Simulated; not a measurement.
### Question
MoSe$_{2}$ in space group P6_3/mmc (No. 194; Mo on 2c, Se on 4f) is relaxed with plane-wave PAW PBE+D3(BJ). What lattice parameters of the conventional cell result?

### Answer
a = 3.277 Å, c = 12.726 Å.

### Question
Give the free coordinates with the occupied sites.

### Answer
In one choice of origin and axes:

```csv
atom,site,symmetry,x,y,z
Mo,2c,-6m2,0.3333,0.6667,0.2500
Se,4f,3m.,0.6667,0.3333,0.1185
```

### Question
Is it a metal or does it have a gap at this level?

### Answer
A gap of 0.73 eV, indirect.

Measured, for comparison: gap (eV) 1.09 [bulk 2H; room temperature; as given in Carlos M. O. Bastos, Rafael Besse, Juarez L. F. Da Silva et al., Physical Review Materials (2019), arXiv:1903.08112] against 0.73; a (Å) 3.289 [room temperature; 300 K; as given in arXiv:1605.07067] against 3.277; c (Å) 12.927 [room temperature; 300 K; as given in arXiv:1605.07067] against 12.726. The calculation is for a static lattice.

The PBE+D3(BJ) relaxation kept the symmetry of its start. No spin polarisation was allowed. Scalar-relativistic: spin–orbit coupling is off unless named, which matters more the heavier the elements.

Potentials: the earlier of the program's two PAW sets.
